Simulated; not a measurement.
## Tetradymite Bi2Se3

Level of theory: PBEsol-D3(BJ) (PAW).

Run with plane-wave cutoff 520 eV, 10×10×10 k mesh, Fermi–Dirac smearing 0.01 eV, scalar-relativistic PAW data made under PBE.

Cell (relaxed at this level):

```cif
data_Bi2Se3
_chemical_formula_sum 'Bi2 Se3'
_space_group_name_H-M_alt 'P 1'
_space_group_IT_number 1
_cell_length_a 9.52146
_cell_length_b 9.52146
_cell_length_c 9.52146
_cell_angle_alpha 24.749
_cell_angle_beta 24.749
_cell_angle_gamma 24.749
loop_
_space_group_symop_operation_xyz
  'x, y, z'
loop_
_atom_site_label
_atom_site_type_symbol
_atom_site_fract_x
_atom_site_fract_y
_atom_site_fract_z
_atom_site_occupancy
Bi1 Bi 0.40184 0.40184 0.40184 1
Bi2 Bi 0.59816 0.59816 0.59816 1
Se1 Se 0.00000 0.00000 0.00000 1
Se2 Se 0.20784 0.20784 0.20784 1
Se3 Se 0.79216 0.79216 0.79216 1
```

For tetradymite Bi2Se3, the bulk modulus is 49.9 GPa and the band gap is 0.03 eV. The pressure derivative B′ of the bulk modulus comes out as 8.2.

Measured, for comparison: band gap 0.3 eV (temperature not stated, not corrected to a static lattice; as tabulated in Park and Ryu (2016), arXiv:1610.06451).

Note: the bulk modulus comes from volumes at which shape and atoms were relaxed.

Spin–orbit coupling is not included. In Bi2Se3 it inverts the band edges at Γ and opens a gap between the inverted bands, so the gap of 0.03 eV is not of the same kind as the measured one.

Static lattice: no zero-point or thermal effects.

The result took around 40 core-minutes (rough).
